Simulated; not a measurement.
# SiNH5 (singlet): one geometry, many settings at distance N1–H4 along a hydrogen transfer = 1.631 Å

Aim: run SiNH5 (singlet) at one geometry under a spread of methods and options, and see what each costs and gives.

Method: the settings change from run to run; program: unnamed code, Gaussian basis.

7 further runs of the same task are left out: 1 for a mislabelled method, 3 that didn't finish, 3 set aside as unsound or not needed.

### Step 1. The geometry

The geometry derives from fragments relaxed apart (PBE0/def2-TZVP) and kept rigid, so it is no stationary point. A hydrogen atom is moved between rigid fragments.

7 atoms, charge 0, spin multiplicity 1.

Atoms are counted from 1 here; the program's logs count them from 0.

Bond lengths: N1–H2 1.012 Å, N1–H3 1.012 Å, H4–Si5 1.543 Å, Si5–H6 1.526 Å, Si5–H7 1.526 Å. Angles: H2–N1–H3 107.1°, H4–Si5–H6 113.7°, H4–Si5–H7 113.7°, H6–Si5–H7 91.2°.

### Step 2. BCCD on RHF/def2-mTZVP

in.yaml

```yaml
crystal:
  periodic: [false, false, false]
  atoms:
    - {symbol: N, position_ang: [-2.075463, 0.025300, -0.018825]}
    - {symbol: H, position_ang: [-2.372743, 0.993134, -0.018825]}
    - {symbol: H, position_ang: [-2.372742, -0.376999, 0.861435]}
    - {symbol: H, position_ang: [-0.444463, 0.025300, -0.018825]}
    - {symbol: Si, position_ang: [1.098537, 0.025300, -0.018825]}
    - {symbol: H, position_ang: [1.710717, -0.848984, 1.071187]}
    - {symbol: H, position_ang: [1.710717, -0.848984, -1.108837]}
basis:
  gaussian: {orbitals: def2-mTZVP}
magnetization: {spin_polarized: false}
correlation: {method: bccd, electrons: outside_noble_gas, diis_vectors: 12}
```

On the command line:

```
$ dft run in.yaml --threads 1 --pin off --events-out ev --progress --plain --max-ram 2393MiB
```

Log, shortened:

```text
Functional definition: HF
  name "HF"
  cite "Fock, Z. Phys. 61, 126 (1930) doi:10.1007/BF01340294"
  parent pbe
[...]
519 factors; integrals over basis functions are off by at most 1.1e-3 eV
[...]
mean field -9417.55227549 eV, -346.0886626781 hartree, gradient 2.7e-6 eV, S^2 0.000000; 1 other end points of the search recorded, 0 dependent functions left out; unrestricted orbitals would lower it
unrestricted determinant -9419.73603908 eV, -346.1689145097 hartree, S^2 0.9810
6 core orbitals not correlated: weight in the atoms' cores, before any rotation towards them, 1.000 or more for the frozen orbitals, at most 0.000 for the correlated occupied ones
reference -9417.55227549 eV, -346.0886626781 hartree; 7, 7 occupied and 43, 43 virtual orbitals, 519 factors
second order -8.02313732 eV of doubles, -0.00000000 eV of singles
cycle   1  -8.34764881 eV  change   -3.2e-1 eV  update   1.2e-1
[...]
cycle  16  -9.02187624 eV  change    7.5e-6 eV  update   5.5e-6
Total energy: -9426.57415173 eV, -346.4202105146 hartree
```

It took 1.1 s on 1 thread of Intel Xeon 6975P-C, shared host.

From the report: correlation -9.0219 eV; largest double amplitude 0.34.

### Step 3. CISD/def2-mTZVP

in.yaml: that of step 2 with these lines changed.

```diff
@@ -12,3 +12,3 @@
   gaussian: {orbitals: def2-mTZVP}
-magnetization: {spin_polarized: false}
-correlation: {method: bccd, electrons: outside_noble_gas, diis_vectors: 12}
+correlation: {active_space: {ras: {orbitals: [7, 0, 43], electrons: 14, max_holes: 2, max_particles: 2}, fixed_orbitals: true}}
+scf: {lower_state_search: full}
```

Launched as before.

Log:

```text
Functional definition: HF
  name "HF"
  cite "Fock, Z. Phys. 61, 126 (1930) doi:10.1007/BF01340294"
  parent pbe
  exchange = exact_x
  correlation = 0
519 factors; integrals over basis functions are off by at most 1.1e-3 eV
mean field evaluation 1: about -9411.9649 eV, gradient 4.4e1 eV
mean field evaluation 2: about -9411.9657 eV, gradient 4.4e1 eV
mean field evaluation 4: about -9417.2435 eV, gradient 5.5e0 eV
mean field evaluation 8: about -9417.5489 eV, gradient 5.0e-1 eV
mean field evaluation 16: about -9415.2014 eV, gradient 2.4e1 eV
mean field -9417.55227549 eV, -346.0886626781 hartree, gradient 2.7e-6 eV, S^2 0.000000; 1 other end points of the search recorded, 0 dependent functions left out
reference -9417.55227549 eV, -346.0886626781 hartree; 13, 13 occupied and 43, 43 virtual orbitals, 519 factors
state -9425.50185565 eV, -346.3808043606 hartree
Total energy: -9425.50185565 eV, -346.3808043606 hartree
```

Run time: 2.9 s. Hardware: 1 thread of Intel Xeon 6975P-C, shared host.

From the report: 129,130 determinants.

### Step 4. CISD/cc-pVDZ

in.yaml: that of step 3 with these lines changed.

```diff
@@ -11,4 +11,4 @@
 basis:
-  gaussian: {orbitals: def2-mTZVP}
-correlation: {active_space: {ras: {orbitals: [7, 0, 43], electrons: 14, max_holes: 2, max_particles: 2}, fixed_orbitals: true}}
-scf: {lower_state_search: full}
+  gaussian: {orbitals: cc-pVDZ, fitting: {mean_field: def2-universal-jkfit}}
+correlation: {active_space: {ras: {orbitals: [7, 0, 44], electrons: 14, max_holes: 2, max_particles: 2}, fixed_orbitals: true}}
+output: {forces: true}
```

The command is unchanged.

Log, shortened:

```text
Functional definition: HF
  name "HF"
  cite "Fock, Z. Phys. 61, 126 (1930) doi:10.1007/BF01340294"
  parent pbe
[...]
295 factors; integrals over basis functions are off by at most 3.8e-1 eV
[...]
mean field -9417.26007037 eV, -346.0779243378 hartree, gradient 1.4e-6 eV, S^2 0.000000; 1 other end points of the search recorded, 0 dependent functions left out
reference -9417.26007037 eV, -346.0779243378 hartree; 13, 13 occupied and 44, 44 virtual orbitals, 295 factors
state -9425.91366375 eV, -346.3959380292 hartree
[...]
Total energy: -9425.91366375 eV, -346.3959380292 hartree
Atom 0 at    -2.075463     0.025300    -0.018825 Å, force     1.463236    -1.525071    -1.485619 eV/Å
Atom 1 at    -2.372743     0.993134    -0.018825 Å, force     0.548887     0.775899     0.410670 eV/Å
Atom 2 at    -2.372742    -0.376999     0.861435 Å, force     0.241799     0.007443     0.744191 eV/Å
Atom 3 at    -0.444463     0.025300    -0.018825 Å, force    -3.634040     0.992942     0.324604 eV/Å
Atom 4 at     1.098537     0.025300    -0.018825 Å, force     2.012914    -0.901232    -0.040680 eV/Å
Atom 5 at     1.710717    -0.848984     1.071187 Å, force    -0.306550     0.348210     0.142767 eV/Å
Atom 6 at     1.710717    -0.848984    -1.108837 Å, force    -0.326247     0.301810    -0.095933 eV/Å
Dipole moment:     0.014300     0.228462     0.267147 e Å
```

It took 6 s on 1 thread of Intel Xeon 6975P-C, shared host; peak memory 0.36 GiB.

From the report: 135,213 determinants.

### Step 5. MP2 on RHF/cc-pVDZ

in.yaml: that of step 4 with these lines changed.

```diff
@@ -11,4 +11,6 @@
 basis:
-  gaussian: {orbitals: cc-pVDZ, fitting: {mean_field: def2-universal-jkfit}}
-correlation: {active_space: {ras: {orbitals: [7, 0, 44], electrons: 14, max_holes: 2, max_particles: 2}, fixed_orbitals: true}}
+  gaussian: {orbitals: cc-pVDZ}
+magnetization: {spin_polarized: false}
+correlation: {method: mp2, electrons: outside_noble_gas}
+accuracy: high
 output: {forces: true}
```

Launched as before.

Log, shortened:

```text
Functional definition: HF
  name "HF"
  cite "Fock, Z. Phys. 61, 126 (1930) doi:10.1007/BF01340294"
  parent pbe
[...]
1279 factors; integrals over basis functions are off by at most 3.8e-9 eV
[...]
mean field -9417.26001291 eV, -346.0779222263 hartree, gradient 3.6e-8 eV, S^2 0.000000; 1 other end points of the search recorded, 0 dependent functions left out; unrestricted orbitals would lower it
unrestricted determinant -9419.51407476 eV, -346.1607574717 hartree, S^2 0.9823
6 core orbitals not correlated: weight in the atoms' cores, before any rotation towards them, 1.000 or more for the frozen orbitals, at most 0.000 for the correlated occupied ones
reference -9417.26001291 eV, -346.0779222263 hartree; 7, 7 occupied and 44, 44 virtual orbitals, 1279 factors
second order -8.72517998 eV of doubles, -0.00000000 eV of singles
[...]
Total energy: -9425.98519289 eV, -346.3985666766 hartree
Atom 0 at    -2.075463     0.025300    -0.018825 Å, force     1.140890    -1.757879    -1.898839 eV/Å
Atom 1 at    -2.372743     0.993134    -0.018825 Å, force     0.399191     1.144259     0.476941 eV/Å
Atom 2 at    -2.372742    -0.376999     0.861435 Å, force     0.098900    -0.106092     1.108230 eV/Å
Atom 3 at    -0.444463     0.025300    -0.018825 Å, force    -2.531083     1.013947     0.283516 eV/Å
Atom 4 at     1.098537     0.025300    -0.018825 Å, force     1.470251    -1.014296    -0.019304 eV/Å
Atom 5 at     1.710717    -0.848984     1.071187 Å, force    -0.275268     0.390264     0.171506 eV/Å
Atom 6 at     1.710717    -0.848984    -1.108837 Å, force    -0.302882     0.329798    -0.122049 eV/Å
Dipole moment:     0.052757     0.231359     0.260027 e Å
```

Run time: 2.1 s. Hardware: 1 thread of Intel Xeon 6975P-C, shared host.

### Step 6. MP2 on RHF/cc-pVDZ

in.yaml: that of step 5 with these lines changed.

```diff
@@ -13,4 +13,4 @@
 magnetization: {spin_polarized: false}
-correlation: {method: mp2, electrons: outside_noble_gas}
-accuracy: high
+correlation: {method: mp2, electrons: all}
+scf: {lower_state_search: off}
 output: {forces: true}
```

The command is unchanged.

Log, shortened:

```text
Functional definition: HF
  name "HF"
  cite "Fock, Z. Phys. 61, 126 (1930) doi:10.1007/BF01340294"
  parent pbe
[...]
537 factors; integrals over basis functions are off by at most 1.3e-3 eV
[...]
mean field -9417.25996742 eV, -346.0779205547 hartree, gradient 1.2e-6 eV, S^2 0.000000; 0 other end points of the search recorded, 0 dependent functions left out; unrestricted orbitals would lower it
reference -9417.25996742 eV, -346.0779205547 hartree; 13, 13 occupied and 44, 44 virtual orbitals, 537 factors
second order -8.97919442 eV of doubles, -0.00000000 eV of singles
[...]
Total energy: -9426.23916185 eV, -346.4078998634 hartree
Atom 0 at    -2.075463     0.025300    -0.018825 Å, force     1.130318    -1.737362    -1.867706 eV/Å
Atom 1 at    -2.372743     0.993134    -0.018825 Å, force     0.409336     1.110838     0.476300 eV/Å
Atom 2 at    -2.372742    -0.376999     0.861435 Å, force     0.109367    -0.092727     1.077665 eV/Å
Atom 3 at    -0.444463     0.025300    -0.018825 Å, force    -2.506439     1.011551     0.283745 eV/Å
Atom 4 at     1.098537     0.025300    -0.018825 Å, force     1.448285    -1.026301    -0.019474 eV/Å
Atom 5 at     1.710717    -0.848984     1.071187 Å, force    -0.281652     0.397189     0.158272 eV/Å
Atom 6 at     1.710717    -0.848984    -1.108837 Å, force    -0.309216     0.336813    -0.108802 eV/Å
Dipole moment:     0.052730     0.232080     0.260141 e Å
Checks for a lower state left out: starts, cluster_reference, orbital_swaps, neighbouring_geometries, increment
```

Wall time 0.66 s (1 thread of Intel Xeon 6975P-C, shared host).

### Step 7. CCSD(T) on RHF/def2-mTZVP

in.yaml: that of step 6 with these lines changed.

```diff
@@ -11,6 +11,5 @@
 basis:
-  gaussian: {orbitals: cc-pVDZ}
+  gaussian: {orbitals: def2-mTZVP}
 magnetization: {spin_polarized: false}
-correlation: {method: mp2, electrons: all}
-scf: {lower_state_search: off}
-output: {forces: true}
+correlation: {method: ccsd_t, electrons: all}
+accuracy: high
```

The command is unchanged.

Log, shortened:

```text
Functional definition: HF
  name "HF"
  cite "Fock, Z. Phys. 61, 126 (1930) doi:10.1007/BF01340294"
  parent pbe
[...]
1056 factors; integrals over basis functions are off by at most 9.5e-9 eV
[...]
mean field -9417.55229356 eV, -346.0886633420 hartree, gradient 3.3e-8 eV, S^2 0.000000; 1 other end points of the search recorded, 0 dependent functions left out; unrestricted orbitals would lower it
unrestricted determinant -9419.73606119 eV, -346.1689153224 hartree, S^2 0.9810
reference -9417.55229356 eV, -346.0886633420 hartree; 13, 13 occupied and 43, 43 virtual orbitals, 1056 factors
second order -9.42194876 eV of doubles, -0.00000000 eV of singles
cycle   1  -9.71826180 eV  change   -3.0e-1 eV  update   1.2e-1
[...]
cycle  31  -10.46322050 eV  change   2.6e-10 eV  update  6.4e-10
perturbative correction -0.58103304 eV, -0.0213525706 hartree
Total energy: -9428.59654710 eV, -346.4945321738 hartree
```

It took 5.5 s on 1 thread of Intel Xeon 6975P-C, shared host.

From the report: correlation -11.0443 eV; T1 0.027; largest double amplitude 0.33.

### Step 8. CCSD(T) on RHF/cc-pVDZ

in.yaml: that of step 7 with these lines changed.

```diff
@@ -11,5 +11,5 @@
 basis:
-  gaussian: {orbitals: def2-mTZVP}
+  gaussian: {orbitals: cc-pVDZ}
 magnetization: {spin_polarized: false}
-correlation: {method: ccsd_t, electrons: all}
-accuracy: high
+correlation: {method: ccsd_t, electrons: outside_noble_gas}
+scf: {lower_state_search: off}
```

The command is unchanged.

Log, shortened:

```text
Functional definition: HF
  name "HF"
  cite "Fock, Z. Phys. 61, 126 (1930) doi:10.1007/BF01340294"
  parent pbe
[...]
537 factors; integrals over basis functions are off by at most 1.3e-3 eV
[...]
mean field -9417.25996742 eV, -346.0779205547 hartree, gradient 1.2e-6 eV, S^2 0.000000; 0 other end points of the search recorded, 0 dependent functions left out
6 core orbitals not correlated: weight in the atoms' cores, before any rotation towards them, 1.000 or more for the frozen orbitals, at most 0.000 for the correlated occupied ones
reference -9417.25996742 eV, -346.0779205547 hartree; 7, 7 occupied and 44, 44 virtual orbitals, 537 factors
second order -8.72512653 eV of doubles, -0.00000000 eV of singles
cycle   1  -9.22783321 eV  change   -5.0e-1 eV  update   1.2e-1
[...]
cycle  16  -9.96288777 eV  change    8.2e-6 eV  update   4.9e-6
perturbative correction -0.58288847 eV, -0.0214207563 hartree
Total energy: -9427.80574367 eV, -346.4654706836 hartree
Checks for a lower state left out: stability, starts, cluster_reference, orbital_swaps, neighbouring_geometries, increment
```

Wall time 1.2 s (1 thread of Intel Xeon 6975P-C, shared host).

From the report: correlation -10.5458 eV; T1 0.040; largest double amplitude 0.35.

### Step 9. BCCD on RHF/def2-SVP

in.yaml: that of step 8 with these lines changed.

```diff
@@ -11,5 +11,5 @@
 basis:
-  gaussian: {orbitals: cc-pVDZ}
+  gaussian: {orbitals: def2-SVP}
 magnetization: {spin_polarized: false}
-correlation: {method: ccsd_t, electrons: outside_noble_gas}
-scf: {lower_state_search: off}
+correlation: {method: bccd, electrons: all}
+accuracy: high
```

Launched as before.

Log, shortened:

```text
Functional definition: HF
  name "HF"
  cite "Fock, Z. Phys. 61, 126 (1930) doi:10.1007/BF01340294"
  parent pbe
[...]
1210 factors; integrals over basis functions are off by at most 1.9e-8 eV
[...]
mean field -9413.41732775 eV, -345.9367061513 hartree, gradient 1.5e-8 eV, S^2 0.000000; 1 other end points of the search recorded, 0 dependent functions left out; unrestricted orbitals would lower it
[...]
unrestricted determinant -9415.67158149 eV, -346.0195484483 hartree, S^2 0.9823
reference -9413.41732775 eV, -345.9367061513 hartree; 13, 13 occupied and 44, 44 virtual orbitals, 1210 factors
second order -8.98737002 eV of doubles, -0.00000000 eV of singles
cycle   1  -9.48274413 eV  change   -5.0e-1 eV  update   1.2e-1
[...]
cycle  30  -10.14787964 eV  change   -2.3e-9 eV  update   1.1e-9
Total energy: -9423.56520739 eV, -346.3096338497 hartree
```

Run time: 8 s. Hardware: 1 thread of Intel Xeon 6975P-C, shared host; peak memory 0.3 GiB.

From the report: correlation -10.1479 eV; largest double amplitude 0.36.

### Step 10. The runs in one table

| level | correlated | functions | energy (eV) | time |
| --- | --- | --- | --- | --- |
| BCCD on RHF/def2-mTZVP | outside noble gas | 56 | -9426.5742 | 1.1 s |
| CISD/def2-mTZVP | valence | 56 | -9425.5019 | 2.9 s |
| CISD/cc-pVDZ | outside noble gas | 57 | -9425.9137 | 6 s |
| MP2 on RHF/cc-pVDZ | outside noble gas | 57 | -9425.9852 | 2.1 s |
| MP2 on RHF/cc-pVDZ | all | 57 | -9426.2392 | 0.66 s |
| CCSD(T) on RHF/def2-mTZVP | all | 56 | -9428.5965 | 5.5 s |
| CCSD(T) on RHF/cc-pVDZ | outside noble gas | 57 | -9427.8057 | 1.2 s |
| BCCD on RHF/def2-SVP | all | 57 | -9423.5652 | 8 s |

### Step 11. Summary of results

| quantity | value |
| --- | --- |
| runs | 8 |
| quickest | MP2 on RHF/cc-pVDZ, 0.66 s |
| slowest | BCCD on RHF/def2-SVP, 8 s |

What this shows: Total energies in different bases, with other cores or another treatment of relativity can't be set against each other. BCCD on RHF/def2-SVP took 12 times as long as MP2 on RHF/cc-pVDZ; the jobs differ in more than the method.
